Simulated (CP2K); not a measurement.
# HF (hydrogen fluoride): BLYP-D3(BJ)/DZVP-MOLOPT-SR-GTH (core potential)

What is the vertical singlet–triplet gap of HF (hydrogen fluoride) at BLYP-D3(BJ)/DZVP-MOLOPT-SR-GTH (core potential)? 

The calculation is run with CP2K 2026.2.

2 further runs of the same task are left out: 2 that didn't finish.

**Experimental background.**

NIST CCCBDB quotes, for the gas: dipole moment 1.82 D.

The runs below are set against these values where they give the same quantity.

### Step 1. The system as given

HF: 2 atoms, total charge 0, spin state singlet. SMILES: `F`. Geometry: relaxed at PBE0-D4/def2-TZVP.

Bond lengths: F1–H2 0.920 Å.

### Step 2. The energy at BLYP-D3(BJ)/DZVP-MOLOPT-SR-GTH (core potential)

The input, molecule.inp:

```
&GLOBAL
  PROJECT_NAME molecule
  RUN_TYPE ENERGY
  PRINT_LEVEL MEDIUM
&END

&FORCE_EVAL
  METHOD QS
  &DFT
    BASIS_SET_FILE_NAME BASIS_MOLOPT
    POTENTIAL_FILE_NAME GTH_POTENTIALS
    CHARGE 0
    MULTIPLICITY 1
    # Quickstep
    &QS
      METHOD GPW
      EPS_DEFAULT 1.0E-10
    &END
    # plane-wave cutoff in Ry
    &MGRID
      CUTOFF 400
      REL_CUTOFF 50
      NGRIDS 4
    &END
    # cluster boundary conditions
    &POISSON
      PERIODIC NONE
      POISSON_SOLVER MULTIPOLE
    &END
    # SCF settings
    &SCF
      SCF_GUESS ATOMIC
      EPS_SCF 1.0E-06
      MAX_SCF 150
      ADDED_MOS 10
      &DIAGONALIZATION
        ALGORITHM STANDARD
      &END
      &MIXING
        METHOD PULAY_MIXING
        ALPHA 0.4
        NBUFFER 4
      &END
    &END
    &XC
      &XC_FUNCTIONAL BLYP
      &END
      &VDW_POTENTIAL
        POTENTIAL_TYPE PAIR_POTENTIAL
        &PAIR_POTENTIAL
          TYPE DFTD3(BJ)
          PARAMETER_FILE_NAME dftd3.dat
          REFERENCE_FUNCTIONAL BLYP
          R_CUTOFF 15
        &END
      &END
    &END
    # extra output
    &PRINT
      &MOMENTS
        PERIODIC F
        REFERENCE COM
        MAX_MOMENT 1
      &END
      &MO ON
        ENERGIES T
        OCCUPATION_NUMBERS T
        NDIGITS 6
        &EACH
          QS_SCF 0
        &END
        ADD_LAST NUMERIC
      &END
      &HIRSHFELD OFF
      &END
    &END
  &END
  &SUBSYS
    &CELL
      ABC [angstrom] 7.8 7.3 7.4
      PERIODIC NONE
    &END
    &COORD
      UNIT bohr
      F     -0.7369932     0.2732544    -0.3711422
      H      0.7369932    -0.2732544     0.3711422
    &END
    &TOPOLOGY
      &CENTER_COORDINATES
      &END
    &END
    &KIND F
      BASIS_SET DZVP-MOLOPT-SR-GTH-q7
      POTENTIAL GTH-BLYP-q7
    &END
    &KIND H
      BASIS_SET DZVP-MOLOPT-SR-GTH-q1
      POTENTIAL GTH-BLYP-q1
    &END
  &END
&END
```

Command:

```sh
$ OMP_NUM_THREADS=1 cp2k.psmp molecule.inp > molecule.out
```

Log:

```text
CP2K| version string:                                       CP2K version 2026.2
[...]
 GLOBAL| Method name                                                        CP2K
[...]
 GLOBAL| Run type                                                         ENERGY
[...]
 DFT| Spin restricted Kohn-Sham (RKS) calculation                            RKS
 DFT| Multiplicity                                                             1
[...]
 DFT| Charge                                                                   0
[...]
 FUNCTIONAL| BECKE88:
 FUNCTIONAL| LYP:
[...]
 QS| Method:                                                                 GPW
[...]
 QS| Density cutoff [a.u.]:                                                200.0
[...]
 QS| Relative density cutoff [a.u.]:                                        25.0
[...]
                             - Atoms:                                          2
[...]
                             - Spherical basis functions:                     18
[...]
 Number of electrons:                                                          8
[...]
     1 NoMix/Diag. 0.40E+00    0.4     0.75979672       -24.7058285093 -2.47E+01
[...]
    15 Pulay/Diag. 0.40E+00    0.5     0.00000048       -24.8439922955 -4.51E-06
  *** SCF run converged in    15 steps ***
[...]
  Overlap energy of the core charge distribution:               0.00000001164853
  Self energy of the core charge distribution:                -66.05055882282444
  Core Hamiltonian energy:                                     18.63857714129796
  Hartree energy:                                              27.57766380242056
  Exchange-correlation energy:                                 -5.00944865747277
  Dispersion energy:                                           -0.00022577053923
  Total energy:                                               -24.84399229546939
[...]
                     Mulliken Population Analysis
 #  Atom  Element  Kind  Atomic population                           Net charge
       1     F        1          7.222168                             -0.222168
       2     H        2          0.777832                              0.222168
 # Total charge                              8.000000                  0.000000
[...]
  Dipole moment [Debye]
    X=  0.1441861E+01 Y= -0.5378736E+00 Z=  0.7230563E+00  Total=      1.7003184
 ENERGY| Total FORCE_EVAL ( QS ) energy [hartree]            -24.843992295469388
[...]
```

It took 7.5 s on 1 thread of Arm Neoverse V1, shared host; peak memory 0.55 GiB.

### Step 3. The triplet at the same level

The input, molecule.xyz:

```xyz
2

F     -0.390000     0.144600    -0.196400
H      0.390000    -0.144600     0.196400
```

The input, gas.inp:

```
&GLOBAL
    PROJECT_NAME gas
    RUN_TYPE ENERGY
    PRINT_LEVEL MEDIUM
&END GLOBAL

&FORCE_EVAL
    METHOD QUICKSTEP
    &DFT
        BASIS_SET_FILE_NAME BASIS_MOLOPT
        POTENTIAL_FILE_NAME GTH_POTENTIALS
        MULTIPLICITY 3
        UKS T
        &QS
            METHOD GPW
            EPS_DEFAULT 1.0E-10
        &END QS
        &MGRID
            CUTOFF 400
            REL_CUTOFF 50
            NGRIDS 4
        &END MGRID
        &POISSON
            PERIODIC NONE
            POISSON_SOLVER MULTIPOLE
        &END POISSON
        &SCF
            SCF_GUESS ATOMIC
            EPS_SCF 1.0E-06
            MAX_SCF 50
            &OT
                MINIMIZER DIIS
                PRECONDITIONER FULL_ALL
            &END OT
            &OUTER_SCF
                EPS_SCF 1.0E-06
                MAX_SCF 5
            &END OUTER_SCF
        &END SCF
        &XC
            &XC_FUNCTIONAL BLYP
            &END XC_FUNCTIONAL
            &VDW_POTENTIAL
                POTENTIAL_TYPE PAIR_POTENTIAL
                &PAIR_POTENTIAL
                    TYPE DFTD3(BJ)
                    PARAMETER_FILE_NAME dftd3.dat
                    REFERENCE_FUNCTIONAL BLYP
                    R_CUTOFF 15
                &END PAIR_POTENTIAL
            &END VDW_POTENTIAL
        &END XC
        &PRINT
            &MOMENTS
                PERIODIC F
                REFERENCE COM
                MAX_MOMENT 1
            &END MOMENTS
            &MO_CUBES
                NLUMO 3
                NHOMO -1
                WRITE_CUBE F
            &END MO_CUBES
            &HIRSHFELD OFF
            &END HIRSHFELD
        &END PRINT
    &END DFT
    &SUBSYS
        &CELL
            ABC 7.8 7.3 7.4
            PERIODIC NONE
        &END CELL
        &TOPOLOGY
            COORD_FILE_NAME molecule.xyz
            COORD_FILE_FORMAT XYZ
            &CENTER_COORDINATES
            &END CENTER_COORDINATES
        &END TOPOLOGY
        &KIND F
            BASIS_SET DZVP-MOLOPT-SR-GTH-q7
            POTENTIAL GTH-BLYP-q7
        &END KIND
        &KIND H
            BASIS_SET DZVP-MOLOPT-SR-GTH-q1
            POTENTIAL GTH-BLYP-q1
        &END KIND
    &END SUBSYS
&END FORCE_EVAL
```

Command:

```sh
$ OMP_NUM_THREADS=1 cp2k.psmp -i gas.inp > gas.out 2>&1
```

Log:

```text
CP2K| version string:                                       CP2K version 2026.2
[...]
 GLOBAL| Method name                                                        CP2K
[...]
 GLOBAL| Run type                                                         ENERGY
[...]
 DFT| Spin unrestricted (spin-polarized) Kohn-Sham calculation               UKS
 DFT| Multiplicity                                                             3
[...]
 DFT| Charge                                                                   0
[...]
 FUNCTIONAL| BECKE88:
 FUNCTIONAL| LYP:
[...]
 QS| Method:                                                                 GPW
[...]
 QS| Density cutoff [a.u.]:                                                200.0
[...]
 QS| Relative density cutoff [a.u.]:                                        25.0
[...]
                             - Atoms:                                          2
[...]
                             - Spherical basis functions:                     18
[...]
 Number of electrons:                                                          5
[...]
     1 OT DIIS     0.15E+00    0.7     0.10481608       -24.0496326644 -2.40E+01
[...]
    16 OT DIIS     0.15E+00    0.8     0.00000062       -24.3737903390 -6.90E-11
  *** SCF run converged in    16 steps ***
[...]
  Overlap energy of the core charge distribution:               0.00000001164853
  Self energy of the core charge distribution:                -66.05055882282444
  Core Hamiltonian energy:                                     18.93330785549639
  Hartree energy:                                              27.73816941913841
  Exchange-correlation energy:                                 -4.99448303191025
  Dispersion energy:                                           -0.00022577053923
  Total energy:                                               -24.37379033899057
[...]
                     Mulliken Population Analysis
 #  Atom  Element  Kind  Atomic population (alpha,beta) Net charge  Spin moment
       1     F        1         4.119626     2.782373     0.098000     1.337253
       2     H        2         0.880374     0.217627    -0.098000     0.662747
 # Total charge and spin        5.000000     3.000000    -0.000000     2.000000
[...]
  Dipole moment [Debye]
    X= -0.2095059E+01 Y=  0.7835482E+00 Z= -0.1060713E+01  Total=      2.4755467
[...]
 HOMO - LUMO gap [eV] :    1.563728
 ENERGY| Total FORCE_EVAL ( QS ) energy [hartree]            -24.373790338990570
[...]
```

Wall time 56 s (1 thread of Arm Neoverse V1, shared host); peak memory 0.52 GiB.

### Step 4. Results

At BLYP-D3(BJ)/DZVP-MOLOPT-SR-GTH (core potential):

```
                                        quantity         value
                           singlet: total energy  -24.84399 Eh
                          singlet: dipole moment        1.70 D
                            singlet: HOMO energy      -9.58 eV
                            singlet: LUMO energy       2.73 eV
                          singlet: HOMO–LUMO gap      12.31 eV
                      singlet: dispersion energy  -0.59 kJ/mol
                           triplet: total energy  -24.37379 Eh
                          triplet: dipole moment        2.48 D
                      triplet: dispersion energy  -0.59 kJ/mol
                                   triplet: ⟨S²⟩         2.002
vertical energy of the triplet above the singlet     12.795 eV
```

In words: At this shape the triplet lies 12.79 eV (1235 kJ/mol) above the singlet. At BLYP-D3(BJ)/DZVP-MOLOPT-SR-GTH: The measured dipole moment is 1.82 D (NIST CCCBDB); the computed value is 0.12 D (7 %) too low.
